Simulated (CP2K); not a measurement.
**N2O (nitrous oxide): r2SCAN/cc-pVTZ**

Aim: the vertical ionisation energy of N2O (nitrous oxide) at r2SCAN/cc-pVTZ, from 2 runs. 

Program for the calculation: CP2K 2026.2.

7 further runs of the same task are left out: 5 that didn't finish, 2 set aside as unsound or not needed.

**The experiment to reproduce.**

NIST CCCBDB quotes, for the gas: dipole moment 0.17 D.

The results are compared with them further down.

### 1 The system as given

N2O has 3 atoms, charge 0, and is taken as a singlet. As SMILES, `N#[N+][O-]`. Geometry: relaxed at PBE0-D4/def2-TZVP.

Bond lengths: N1–N2 1.118 Å, N2–O3 1.174 Å. Angles: N1–N2–O3 180.0°.

### 2 A single-point energy at r2SCAN/cc-pVTZ

Contents of mol.inp:

```
&FORCE_EVAL
  METHOD QS
  &DFT
    BASIS_SET_FILE_NAME ./cc_pvtz.basis
    POTENTIAL_FILE_NAME POTENTIAL
    ! Quickstep
    &QS
      METHOD GAPW
      EPS_DEFAULT 1.0E-10
    &END QS
    &MGRID
      CUTOFF 280
      REL_CUTOFF 50
      NGRIDS 4
    &END MGRID
    ! isolated system
    &POISSON
      PERIODIC NONE
      POISSON_SOLVER MULTIPOLE
    &END POISSON
    ! SCF settings
    &SCF
      SCF_GUESS ATOMIC
      EPS_SCF 1.0E-06
      MAX_SCF 50
      &OT
        MINIMIZER DIIS
        PRECONDITIONER FULL_ALL
      &END OT
      &OUTER_SCF
        EPS_SCF 1.0E-06
        MAX_SCF 8
      &END OUTER_SCF
    &END SCF
    &XC
      &XC_FUNCTIONAL
        &MGGA_X_R2SCAN
        &END MGGA_X_R2SCAN
        &MGGA_C_R2SCAN
        &END MGGA_C_R2SCAN
      &END XC_FUNCTIONAL
    &END XC
    &PRINT
      &MOMENTS
        PERIODIC F
        REFERENCE COM
        MAX_MOMENT 1
      &END MOMENTS
      &MO_CUBES
        NLUMO 3
        NHOMO -1
        WRITE_CUBE F
      &END MO_CUBES
      &LOWDIN ON
      &END LOWDIN
      &HIRSHFELD OFF
      &END HIRSHFELD
      &MO_MOLDEN ON
        NDIGITS 8
        NLUMO 3
      &END MO_MOLDEN
    &END PRINT
  &END DFT
  ! atoms, cell and kinds
  &SUBSYS
    &CELL
      ABC 8 9 7.3
      PERIODIC NONE
    &END CELL
    &COORD
      UNIT bohr
      N     -0.9669729     1.8921828    -0.3172850
      N     -0.0158737     0.0311805    -0.0052912
      O      0.9828466    -1.9233632     0.3225762
    &END COORD
    &TOPOLOGY
      &CENTER_COORDINATES
      &END CENTER_COORDINATES
    &END TOPOLOGY
    &KIND N
      BASIS_SET cc-pVTZ
      POTENTIAL ALL
      LEBEDEV_GRID 194
      RADIAL_GRID 100
    &END KIND
    &KIND O
      BASIS_SET cc-pVTZ
      POTENTIAL ALL
      LEBEDEV_GRID 194
      RADIAL_GRID 100
    &END KIND
  &END SUBSYS
&END FORCE_EVAL
&GLOBAL
  PROJECT_NAME mol
  RUN_TYPE ENERGY
  PRINT_LEVEL MEDIUM
&END GLOBAL
```

Run with:

```
OMP_NUM_THREADS=1 cp2k.psmp -i mol.inp > mol.out 2>&1
```

The program printed:

```text
CP2K| version string:                                       CP2K version 2026.2
[...]
 GLOBAL| Method name                                                        CP2K
[...]
 GLOBAL| Run type                                                         ENERGY
[...]
 DFT| Spin restricted Kohn-Sham (RKS) calculation                            RKS
 DFT| Multiplicity                                                             1
[...]
 DFT| Charge                                                                   0
[...]
 FUNCTIONAL| MGGA_X_R2SCAN:
[...]
 FUNCTIONAL| MGGA_C_R2SCAN:
[...]
 QS| Method:                                                                GAPW
[...]
 QS| Density cutoff [a.u.]:                                                140.0
[...]
 QS| Relative density cutoff [a.u.]:                                        25.0
[...]
                             - Atoms:                                          3
[...]
                             - Spherical basis functions:                     90
[...]
 Number of electrons:                                                         22
[...]
     1 OT DIIS     0.15E+00    0.8     0.81037198      -161.3614635370 -1.61E+02
[...]
    13 OT DIIS     0.15E+00    0.9     0.00000047      -184.6517226460 -1.38E-10
  *** SCF run converged in    13 steps ***
[...]
  Overlap energy of the core charge distribution:               0.00000565558822
  Self energy of the core charge distribution:               -168.50927371423774
  Core Hamiltonian energy:                                    -21.24383619156681
  Hartree energy:                                              33.91857852658991
  Exchange-correlation energy:                                 -8.34694674600576
[...]
 WARNING : did not converge in ot_eigensolver
 number of iterations          299  exceeded maximum
 current gradient / target gradient   3.3682201382242017E-004  /    1.0000000000000001E-005
[...]
                     Mulliken Population Analysis
 #  Atom  Element  Kind  Atomic population                           Net charge
       1     N        1          7.173895                             -0.173895
       2     N        1          6.635886                              0.364114
       3     O        2          8.190219                             -0.190219
 # Total charge                             22.000000                  0.000000
[...]
  Dipole moment [Debye]
    X=  0.6630803E-01 Y= -0.1287380E+00 Z=  0.2187256E-01  Total=      0.1464535
[...]
 WARNING : did not converge in ot_eigensolver
 number of iterations          299  exceeded maximum
 current gradient / target gradient   3.3682202243806819E-004  /    1.0000000000000001E-005
[...]
 HOMO - LUMO gap [eV] :    7.602932
 ENERGY| Total FORCE_EVAL ( QS ) energy [hartree]           -184.651722646006391
[...]
```

It took 57 s on 1 thread of Arm Neoverse V2, shared host; peak memory 0.4 GiB.

### 3 The doublet cation

Contents of run.inp:

```
&GLOBAL
  PROJECT run
  RUN_TYPE ENERGY
  PRINT_LEVEL MEDIUM
&END GLOBAL
&FORCE_EVAL
  METHOD QUICKSTEP
  &DFT
    BASIS_SET_FILE_NAME ./cc_pvtz.basis
    POTENTIAL_FILE_NAME POTENTIAL
    CHARGE 1
    MULTIPLICITY 2
    UNRESTRICTED_KOHN_SHAM T
    &QS
      METHOD GAPW
      EPS_DEFAULT 1.0E-10
    &END QS
    &MGRID
      CUTOFF 280
      REL_CUTOFF 50
      NGRIDS 4
    &END MGRID
    &POISSON
      PERIODIC NONE
      POISSON_SOLVER MULTIPOLE
    &END POISSON
    &SCF
      SCF_GUESS ATOMIC
      EPS_SCF 1.0E-06
      MAX_SCF 40
      &OT
        MINIMIZER DIIS
        PRECONDITIONER FULL_ALL
      &END OT
      &OUTER_SCF
        EPS_SCF 1.0E-06
        MAX_SCF 10
      &END OUTER_SCF
    &END SCF
    &XC
      &XC_FUNCTIONAL
        &MGGA_X_R2SCAN
        &END MGGA_X_R2SCAN
        &MGGA_C_R2SCAN
        &END MGGA_C_R2SCAN
      &END XC_FUNCTIONAL
    &END XC
    &PRINT
      &MOMENTS
        PERIODIC F
        REFERENCE COM
        MAX_MOMENT 1
      &END MOMENTS
      &MO_CUBES
        NLUMO 3
        NHOMO -1
        WRITE_CUBE F
      &END MO_CUBES
      &LOWDIN ON
      &END LOWDIN
      &HIRSHFELD OFF
      &END HIRSHFELD
    &END PRINT
  &END DFT
  &SUBSYS
    &CELL
      ABC 8 9 7.3
      PERIODIC NONE
    &END CELL
    &COORD
      SCALED T
      N    0.43551250   0.61217222   0.47680822
      N    0.49842500   0.50275000   0.49942466
      O    0.56448750   0.38782778   0.52319178
    &END COORD
    &KIND N
      BASIS_SET cc-pVTZ
      POTENTIAL ALL
      LEBEDEV_GRID 194
      RADIAL_GRID 100
    &END KIND
    &KIND O
      BASIS_SET cc-pVTZ
      POTENTIAL ALL
      LEBEDEV_GRID 194
      RADIAL_GRID 100
    &END KIND
  &END SUBSYS
&END FORCE_EVAL
```

Run with:

```
OMP_NUM_THREADS=1 cp2k.psmp -i run.inp > run.out 2>&1
```

The program printed, shortened:

```text
CP2K| version string:                                       CP2K version 2026.2
[...]
 GLOBAL| Method name                                                        CP2K
[...]
 GLOBAL| Run type                                                         ENERGY
[...]
 DFT| Spin unrestricted (spin-polarized) Kohn-Sham calculation               UKS
 DFT| Multiplicity                                                             2
[...]
 DFT| Charge                                                                   1
[...]
 FUNCTIONAL| MGGA_X_R2SCAN:
[...]
 FUNCTIONAL| MGGA_C_R2SCAN:
[...]
 QS| Method:                                                                GAPW
[...]
 QS| Density cutoff [a.u.]:                                                140.0
[...]
 QS| Relative density cutoff [a.u.]:                                        25.0
[...]
                             - Atoms:                                          3
[...]
                             - Spherical basis functions:                     90
[...]
 Number of electrons:                                                         11
[...]
     1 OT DIIS     0.15E+00    1.6     0.43077223      -157.1186836433 -1.57E+02
[...]
    26 OT DIIS     0.15E+00    1.6     0.00000087      -184.1818130085  1.07E-06
  *** SCF run converged in    26 steps ***
[...]
  Overlap energy of the core charge distribution:               0.00000565559219
  Self energy of the core charge distribution:               -168.50927371423774
  Core Hamiltonian energy:                                    -21.80600392253001
  Hartree energy:                                              34.60307435571772
  Exchange-correlation energy:                                 -8.00486957817721
[...]
                     Mulliken Population Analysis
 #  Atom  Element  Kind  Atomic population (alpha,beta) Net charge  Spin moment
       1     N        1         3.602709     3.160780     0.236511     0.441929
       2     N        1         3.161659     3.293912     0.544429    -0.132254
       3     O        2         4.235630     3.545305     0.219065     0.690324
 # Total charge and spin       10.999998     9.999998     1.000005     1.000000
[...]
  Dipole moment [Debye]
    X= -0.4750814E-03 Y=  0.4965195E-02 Z=  0.2174302E-03  Total=      0.0049926
[...]
 HOMO - LUMO gap [eV] :    1.449883
 ENERGY| Total FORCE_EVAL ( QS ) energy [hartree]           -184.181813008517935
[...]
```

It took 3 min on 1 thread of Arm Neoverse V2, shared host; peak memory 0.49 GiB.

### 4 What came out

At r2SCAN/cc-pVTZ:

```
                                          quantity          value
                         singlet N2O: total energy  -184.65172 Eh
                        singlet N2O: dipole moment         0.15 D
                          singlet N2O: HOMO energy       -8.59 eV
                          singlet N2O: LUMO energy       -0.99 eV
                        singlet N2O: HOMO–LUMO gap        7.60 eV
                      doublet cation: total energy  -184.18181 Eh
doublet cation: HOMO energy (highest over α and β)      -18.33 eV
 doublet cation: LUMO energy (lowest over α and β)      -16.88 eV
                              doublet cation: ⟨S²⟩          0.772
vertical ionisation energy (to the doublet cation)      12.787 eV
```

What this shows: The vertical ionisation energy comes to 12.79 eV (1234 kJ/mol). The negative HOMO energy of the first species, 8.59 eV, lies 4.20 eV below that difference. At r2SCAN/cc-pVTZ: Experiment gives 0.17 D for the dipole moment (NIST CCCBDB), so the computed value is 0.02 D (14 %) too low.
